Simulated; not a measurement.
# NaNH (doublet): PBE, BLYP, r2SCAN, B97M-V, PBE0, B3LYP, wB97M-V, B2PLYP over vertical spin and charge gaps, def2-QZVPP, part 2 of 3

Gaussian basis; def2-QZVPP, all electrons in the functionals, frozen cores in the correlation of double hybrids and RPA.

### Step 14. B97M-V, charge 0, doublet

in.yaml

```yaml
crystal:
  periodic: [false, false, false]
  atoms:
    - {symbol: N, position_ang: [0.000000, -0.109776, 1.277807]}
    - {symbol: Na, position_ang: [0.000000, 0.035821, -0.861777]}
    - {symbol: H, position_ang: [0.000000, 0.708461, 1.899118]}
basis:
  gaussian: {orbitals: "def2-QZVPP.json"}
magnetization: {spin_polarized: true, initial_magnetization: 1}
hamiltonian: {xc: {name: B97M-V}}
```

Run with:

```sh
$ dft run in.yaml --threads 1 --pin off --events-out ev --progress --plain --max-ram 2393MiB
```

Log, cut to the lines that bear on the results:

```text
Functional definition: B97M-V
  name "B97M-V"
  cite "Mardirossian & Head-Gordon, J. Chem. Phys. 142, 074111 (2015) doi:10.1063/1.4907719"
  cite "Becke, J. Chem. Phys. 107, 8554 (1997) doi:10.1063/1.475007"
  cite "Vydrov & Van Voorhis, J. Chem. Phys. 133, 244103 (2010) doi:10.1063/1.3521275"
  # Of w^i u^j: cxij and so on, Table III.
[...]
  gx(w, u) = cx00 + cx01*u + cx02*u^2 + (cx10 + cx11*u)*w
[...]
  gos(w, u) = cos00 + cos01*u + cos03*u^3 + cos10*w + cos32*w^3*u^2
[...]
      + integral(e_c_pw_mod_opposite_spin*gos(b97_w_opposite, b97_u_opposite)) + vv10(b, c)
580 factors; their error is unknown
[...]
mean field -5919.58495884 eV, -217.5407347984 hartree, gradient 4.6e-6 eV, S^2 0.802841; 7 other end points of the search recorded, 0 dependent functions left out
reference -5919.58506031 eV, -217.5407385274 hartree; 10, 9 occupied and 135, 136 virtual orbitals, 580 factors
Total energy: -5919.58506031 eV, -217.5407385274 hartree
```

Run time: 34 s. Hardware: 1 thread of Arm Neoverse V2, shared host; peak memory 0.37 GiB.

From the report: ⟨S²⟩ of the determinant 0.803 (pure doublet: 0.75).

### Step 15. B97M-V, charge 0, quartet

in.yaml, as its differences from that of step 14:

```diff
@@ -8,3 +8,3 @@
   gaussian: {orbitals: "def2-QZVPP.json"}
-magnetization: {spin_polarized: true, initial_magnetization: 1}
+magnetization: {spin_polarized: true, initial_magnetization: 3}
 hamiltonian: {xc: {name: B97M-V}}
```

The command is unchanged.

Log, cut to the lines that bear on the results:

```text
Functional definition: B97M-V
  name "B97M-V"
  cite "Mardirossian & Head-Gordon, J. Chem. Phys. 142, 074111 (2015) doi:10.1063/1.4907719"
  cite "Becke, J. Chem. Phys. 107, 8554 (1997) doi:10.1063/1.475007"
  cite "Vydrov & Van Voorhis, J. Chem. Phys. 133, 244103 (2010) doi:10.1063/1.3521275"
  # Of w^i u^j: cxij and so on, Table III.
[...]
  gx(w, u) = cx00 + cx01*u + cx02*u^2 + (cx10 + cx11*u)*w
[...]
  gos(w, u) = cos00 + cos01*u + cos03*u^3 + cos10*w + cos32*w^3*u^2
[...]
      + integral(e_c_pw_mod_opposite_spin*gos(b97_w_opposite, b97_u_opposite)) + vv10(b, c)
580 factors; their error is unknown
[...]
mean field -5917.69613230 eV, -217.4713217035 hartree, gradient 8.4e-5 eV, S^2 3.758786; 0 other end points of the search recorded, 0 dependent functions left out
reference -5917.69620723 eV, -217.4713244573 hartree; 11, 8 occupied and 134, 137 virtual orbitals, 580 factors
Total energy: -5917.69620723 eV, -217.4713244573 hartree
```

It took 10 s on 1 thread of Arm Neoverse V2, shared host; peak memory 0.35 GiB.

From the report: ⟨S²⟩ of the determinant 3.759 (pure quartet: 3.75).

From charge 0, doublet: +1.889 eV.

### Step 16. B97M-V, charge 1, singlet

in.yaml, as its differences from that of step 15:

```diff
@@ -8,3 +8,4 @@
   gaussian: {orbitals: "def2-QZVPP.json"}
-magnetization: {spin_polarized: true, initial_magnetization: 3}
+total_charge: 1
+magnetization: {spin_polarized: true, initial_magnetization: 0}
 hamiltonian: {xc: {name: B97M-V}}
```

The command is unchanged.

Log, cut to the lines that bear on the results:

```text
Functional definition: B97M-V
  name "B97M-V"
  cite "Mardirossian & Head-Gordon, J. Chem. Phys. 142, 074111 (2015) doi:10.1063/1.4907719"
  cite "Becke, J. Chem. Phys. 107, 8554 (1997) doi:10.1063/1.475007"
  cite "Vydrov & Van Voorhis, J. Chem. Phys. 133, 244103 (2010) doi:10.1063/1.3521275"
  # Of w^i u^j: cxij and so on, Table III.
[...]
  gx(w, u) = cx00 + cx01*u + cx02*u^2 + (cx10 + cx11*u)*w
[...]
  gos(w, u) = cos00 + cos01*u + cos03*u^3 + cos10*w + cos32*w^3*u^2
[...]
      + integral(e_c_pw_mod_opposite_spin*gos(b97_w_opposite, b97_u_opposite)) + vv10(b, c)
580 factors; their error is unknown
[...]
mean field -5912.42107706 eV, -217.2774669991 hartree, gradient 3.4e-6 eV, S^2 0.999005; 8 other end points of the search recorded, 0 dependent functions left out
reference -5912.42112076 eV, -217.2774686051 hartree; 9, 9 occupied and 136, 136 virtual orbitals, 580 factors
Total energy: -5912.42112076 eV, -217.2774686051 hartree
```

Wall time 70 s (1 thread of Arm Neoverse V2, shared host); peak memory 0.37 GiB.

From the report: ⟨S²⟩ of the determinant 0.999 (pure singlet: 0.00). The determinant is far from a pure spin state, so its energy mixes those of several spin states (harmless only where they are near-degenerate, as at dissociation).

From charge 0, doublet: +7.164 eV.

### Step 17. B97M-V, charge 1, triplet

in.yaml, as its differences from that of step 16:

```diff
@@ -9,3 +9,3 @@
 total_charge: 1
-magnetization: {spin_polarized: true, initial_magnetization: 0}
+magnetization: {spin_polarized: true, initial_magnetization: 2}
 hamiltonian: {xc: {name: B97M-V}}
```

The command is unchanged.

Log, cut to the lines that bear on the results:

```text
Functional definition: B97M-V
  name "B97M-V"
  cite "Mardirossian & Head-Gordon, J. Chem. Phys. 142, 074111 (2015) doi:10.1063/1.4907719"
  cite "Becke, J. Chem. Phys. 107, 8554 (1997) doi:10.1063/1.475007"
  cite "Vydrov & Van Voorhis, J. Chem. Phys. 133, 244103 (2010) doi:10.1063/1.3521275"
  # Of w^i u^j: cxij and so on, Table III.
[...]
  gx(w, u) = cx00 + cx01*u + cx02*u^2 + (cx10 + cx11*u)*w
[...]
  gos(w, u) = cos00 + cos01*u + cos03*u^3 + cos10*w + cos32*w^3*u^2
[...]
      + integral(e_c_pw_mod_opposite_spin*gos(b97_w_opposite, b97_u_opposite)) + vv10(b, c)
580 factors; their error is unknown
[...]
mean field -5913.08359430 eV, -217.3018140586 hartree, gradient 5.3e-5 eV, S^2 2.009923; 0 other end points of the search recorded, 0 dependent functions left out
reference -5913.08363759 eV, -217.3018156495 hartree; 10, 8 occupied and 135, 137 virtual orbitals, 580 factors
Total energy: -5913.08363759 eV, -217.3018156495 hartree
```

Wall time 9 s (1 thread of Arm Neoverse V2, shared host); peak memory 0.32 GiB.

From the report: ⟨S²⟩ of the determinant 2.010 (pure triplet: 2.00).

From charge 0, doublet: +6.501 eV.

### Step 18. PBE0, charge 0, doublet

in.yaml, as its differences from that of step 17:

```diff
@@ -8,4 +8,4 @@
   gaussian: {orbitals: "def2-QZVPP.json"}
-total_charge: 1
-magnetization: {spin_polarized: true, initial_magnetization: 2}
-hamiltonian: {xc: {name: B97M-V}}
+magnetization: {spin_polarized: true, initial_magnetization: 1}
+hamiltonian: {xc: {name: PBE0}}
+output: {orbitals: {seedname: orbitals}}
```

Launched as before.

Log, cut to the lines that bear on the results:

```text
Functional definition: PBE0
  name "PBE0"
  cite "Adamo & Barone, J. Chem. Phys. 110, 6158 (1999) doi:10.1063/1.478522"
  cite "Perdew, Burke & Ernzerhof, Phys. Rev. Lett. 77, 3865 (1996) doi:10.1103/PhysRevLett.77.3865"
  parent pbe
[...]
580 factors; their error is unknown
[...]
mean field -5916.35088821 eV, -217.4218848952 hartree, gradient 1.6e-6 eV, S^2 0.773302; 3 other end points of the search recorded, 0 dependent functions left out
reference -5916.35093924 eV, -217.4218867705 hartree; 10, 9 occupied and 135, 136 virtual orbitals, 580 factors
Total energy: -5916.35093924 eV, -217.4218867705 hartree
```

Run time: 6.5 s. Hardware: 1 thread of Arm Neoverse V2, shared host; peak memory 0.28 GiB.

From the report: ⟨S²⟩ of the determinant 0.773 (pure doublet: 0.75).

### Step 19. PBE0, charge 0, quartet

in.yaml, as its differences from that of step 18:

```diff
@@ -8,3 +8,3 @@
   gaussian: {orbitals: "def2-QZVPP.json"}
-magnetization: {spin_polarized: true, initial_magnetization: 1}
+magnetization: {spin_polarized: true, initial_magnetization: 3}
 hamiltonian: {xc: {name: PBE0}}
```

Launched as before.

Log, cut to the lines that bear on the results:

```text
Functional definition: PBE0
  name "PBE0"
  cite "Adamo & Barone, J. Chem. Phys. 110, 6158 (1999) doi:10.1063/1.478522"
  cite "Perdew, Burke & Ernzerhof, Phys. Rev. Lett. 77, 3865 (1996) doi:10.1103/PhysRevLett.77.3865"
  parent pbe
[...]
580 factors; their error is unknown
[...]
mean field -5914.54875499 eV, -217.3556577208 hartree, gradient 7.7e-5 eV, S^2 3.756085; 0 other end points of the search recorded, 0 dependent functions left out
reference -5914.54879778 eV, -217.3556592933 hartree; 11, 8 occupied and 134, 137 virtual orbitals, 580 factors
Total energy: -5914.54879778 eV, -217.3556592933 hartree
```

Run time: 2.6 s. Hardware: 1 thread of Arm Neoverse V2, shared host.

From the report: ⟨S²⟩ of the determinant 3.756 (pure quartet: 3.75).

From charge 0, doublet: +1.802 eV.

### Step 20. PBE0, charge 1, singlet

in.yaml, as its differences from that of step 19:

```diff
@@ -8,3 +8,4 @@
   gaussian: {orbitals: "def2-QZVPP.json"}
-magnetization: {spin_polarized: true, initial_magnetization: 3}
+total_charge: 1
+magnetization: {spin_polarized: true, initial_magnetization: 0}
 hamiltonian: {xc: {name: PBE0}}
```

The command is unchanged.

Log, cut to the lines that bear on the results:

```text
Functional definition: PBE0
  name "PBE0"
  cite "Adamo & Barone, J. Chem. Phys. 110, 6158 (1999) doi:10.1063/1.478522"
  cite "Perdew, Burke & Ernzerhof, Phys. Rev. Lett. 77, 3865 (1996) doi:10.1103/PhysRevLett.77.3865"
  parent pbe
[...]
580 factors; their error is unknown
[...]
mean field -5909.36992169 eV, -217.1653391072 hartree, gradient 6.7e-6 eV, S^2 1.001291; 4 other end points of the search recorded, 0 dependent functions left out
reference -5909.36994368 eV, -217.1653399155 hartree; 9, 9 occupied and 136, 136 virtual orbitals, 580 factors
Total energy: -5909.36994368 eV, -217.1653399155 hartree
```

It took 11 s on 1 thread of Arm Neoverse V2, shared host; peak memory 0.29 GiB.

From the report: ⟨S²⟩ of the determinant 1.001 (pure singlet: 0.00). The determinant is far from a pure spin state, so its energy mixes those of several spin states (harmless only where they are near-degenerate, as at dissociation).

From charge 0, doublet: +6.981 eV.

### Step 21. PBE0, charge 1, triplet

in.yaml, as its differences from that of step 20:

```diff
@@ -9,3 +9,3 @@
 total_charge: 1
-magnetization: {spin_polarized: true, initial_magnetization: 0}
+magnetization: {spin_polarized: true, initial_magnetization: 2}
 hamiltonian: {xc: {name: PBE0}}
```

Launched as before.

Log, cut to the lines that bear on the results:

```text
Functional definition: PBE0
  name "PBE0"
  cite "Adamo & Barone, J. Chem. Phys. 110, 6158 (1999) doi:10.1063/1.478522"
  cite "Perdew, Burke & Ernzerhof, Phys. Rev. Lett. 77, 3865 (1996) doi:10.1103/PhysRevLett.77.3865"
  parent pbe
[...]
580 factors; their error is unknown
[...]
mean field -5909.97077278 eV, -217.1874199777 hartree, gradient 3.6e-5 eV, S^2 2.006501; 0 other end points of the search recorded, 0 dependent functions left out
reference -5909.97079485 eV, -217.1874207886 hartree; 10, 8 occupied and 135, 137 virtual orbitals, 580 factors
Total energy: -5909.97079485 eV, -217.1874207886 hartree
```

Wall time 2.6 s (1 thread of Arm Neoverse V2, shared host).

From the report: ⟨S²⟩ of the determinant 2.007 (pure triplet: 2.00).

From charge 0, doublet: +6.380 eV.

### Step 22. B3LYP, charge 0, doublet

in.yaml

```yaml
crystal:
  periodic: [false, false, false]
  atoms:
    - {symbol: N, position_ang: [0.000000, -0.109776, 1.277807]}
    - {symbol: Na, position_ang: [0.000000, 0.035821, -0.861777]}
    - {symbol: H, position_ang: [0.000000, 0.708461, 1.899118]}
basis:
  gaussian: {orbitals: "def2-QZVPP.json"}
magnetization: {spin_polarized: true, initial_magnetization: 1}
hamiltonian: {xc: {name: B3LYP}}
```

Same command.

Log, cut to the lines that bear on the results:

```text
Functional definition: B3LYP
  name "B3LYP"
  cite "Stephens, Devlin, Chabalowski & Frisch, J. Phys. Chem. 98, 11623 (1994) doi:10.1021/j100096a001"
  cite "Becke, Phys. Rev. A 38, 3098 (1988) doi:10.1103/PhysRevA.38.3098"
  cite "Lee, Yang & Parr, Phys. Rev. B 37, 785 (1988) doi:10.1103/PhysRevB.37.785"
  cite "Vosko, Wilk & Nusair, Can. J. Phys. 58, 1200 (1980) doi:10.1139/p80-159"
[...]
580 factors; their error is unknown
[...]
mean field -5921.43684468 eV, -217.6087903478 hartree, gradient 3.9e-6 eV, S^2 0.772639; 3 other end points of the search recorded, 0 dependent functions left out
reference -5921.43709744 eV, -217.6087996366 hartree; 10, 9 occupied and 135, 136 virtual orbitals, 580 factors
Total energy: -5921.43709744 eV, -217.6087996366 hartree
```

It took 6.5 s on 1 thread of Arm Neoverse V2, shared host; peak memory 0.29 GiB.

From the report: ⟨S²⟩ of the determinant 0.773 (pure doublet: 0.75).

### Step 23. B3LYP, charge 0, quartet

in.yaml, as its differences from that of step 22:

```diff
@@ -8,3 +8,3 @@
   gaussian: {orbitals: "def2-QZVPP.json"}
-magnetization: {spin_polarized: true, initial_magnetization: 1}
+magnetization: {spin_polarized: true, initial_magnetization: 3}
 hamiltonian: {xc: {name: B3LYP}}
```

Same command.

Log, cut to the lines that bear on the results:

```text
Functional definition: B3LYP
  name "B3LYP"
  cite "Stephens, Devlin, Chabalowski & Frisch, J. Phys. Chem. 98, 11623 (1994) doi:10.1021/j100096a001"
  cite "Becke, Phys. Rev. A 38, 3098 (1988) doi:10.1103/PhysRevA.38.3098"
  cite "Lee, Yang & Parr, Phys. Rev. B 37, 785 (1988) doi:10.1103/PhysRevB.37.785"
  cite "Vosko, Wilk & Nusair, Can. J. Phys. 58, 1200 (1980) doi:10.1139/p80-159"
[...]
580 factors; their error is unknown
[...]
mean field -5919.46781521 eV, -217.5364298494 hartree, gradient 1.5e-5 eV, S^2 3.755396; 0 other end points of the search recorded, 0 dependent functions left out
reference -5919.46802625 eV, -217.5364376050 hartree; 11, 8 occupied and 134, 137 virtual orbitals, 580 factors
Total energy: -5919.46802625 eV, -217.5364376050 hartree
```

Run time: 3 s. Hardware: 1 thread of Arm Neoverse V2, shared host.

From the report: ⟨S²⟩ of the determinant 3.755 (pure quartet: 3.75).

From charge 0, doublet: +1.969 eV.

### Step 24. B3LYP, charge 1, singlet

in.yaml, as its differences from that of step 23:

```diff
@@ -8,3 +8,4 @@
   gaussian: {orbitals: "def2-QZVPP.json"}
-magnetization: {spin_polarized: true, initial_magnetization: 3}
+total_charge: 1
+magnetization: {spin_polarized: true, initial_magnetization: 0}
 hamiltonian: {xc: {name: B3LYP}}
```

The command is unchanged.

Log, cut to the lines that bear on the results:

```text
Functional definition: B3LYP
  name "B3LYP"
  cite "Stephens, Devlin, Chabalowski & Frisch, J. Phys. Chem. 98, 11623 (1994) doi:10.1021/j100096a001"
  cite "Becke, Phys. Rev. A 38, 3098 (1988) doi:10.1103/PhysRevA.38.3098"
  cite "Lee, Yang & Parr, Phys. Rev. B 37, 785 (1988) doi:10.1103/PhysRevB.37.785"
  cite "Vosko, Wilk & Nusair, Can. J. Phys. 58, 1200 (1980) doi:10.1139/p80-159"
[...]
580 factors; their error is unknown
[...]
mean field -5914.25038894 eV, -217.3446929705 hartree, gradient 9.6e-6 eV, S^2 0.999159; 4 other end points of the search recorded, 0 dependent functions left out
reference -5914.25056421 eV, -217.3446994118 hartree; 9, 9 occupied and 136, 136 virtual orbitals, 580 factors
Total energy: -5914.25056421 eV, -217.3446994118 hartree
```

Wall time 12 s (1 thread of Arm Neoverse V2, shared host); peak memory 0.3 GiB.

From the report: ⟨S²⟩ of the determinant 0.999 (pure singlet: 0.00). The determinant is far from a pure spin state, so its energy mixes those of several spin states (harmless only where they are near-degenerate, as at dissociation).

From charge 0, doublet: +7.187 eV.

### Step 25. B3LYP, charge 1, triplet

in.yaml, as its differences from that of step 24:

```diff
@@ -9,3 +9,3 @@
 total_charge: 1
-magnetization: {spin_polarized: true, initial_magnetization: 0}
+magnetization: {spin_polarized: true, initial_magnetization: 2}
 hamiltonian: {xc: {name: B3LYP}}
```

The command is unchanged.

Log, cut to the lines that bear on the results:

```text
Functional definition: B3LYP
  name "B3LYP"
  cite "Stephens, Devlin, Chabalowski & Frisch, J. Phys. Chem. 98, 11623 (1994) doi:10.1021/j100096a001"
  cite "Becke, Phys. Rev. A 38, 3098 (1988) doi:10.1103/PhysRevA.38.3098"
  cite "Lee, Yang & Parr, Phys. Rev. B 37, 785 (1988) doi:10.1103/PhysRevB.37.785"
  cite "Vosko, Wilk & Nusair, Can. J. Phys. 58, 1200 (1980) doi:10.1139/p80-159"
[...]
580 factors; their error is unknown
[...]
mean field -5914.79501329 eV, -217.3647075463 hartree, gradient 3.1e-5 eV, S^2 2.005724; 0 other end points of the search recorded, 0 dependent functions left out
reference -5914.79518641 eV, -217.3647139085 hartree; 10, 8 occupied and 135, 137 virtual orbitals, 580 factors
Total energy: -5914.79518641 eV, -217.3647139085 hartree
```

It took 2.9 s on 1 thread of Arm Neoverse V2, shared host.

From the report: ⟨S²⟩ of the determinant 2.006 (pure triplet: 2.00).

From charge 0, doublet: +6.642 eV.

[end of part 2 of 3]
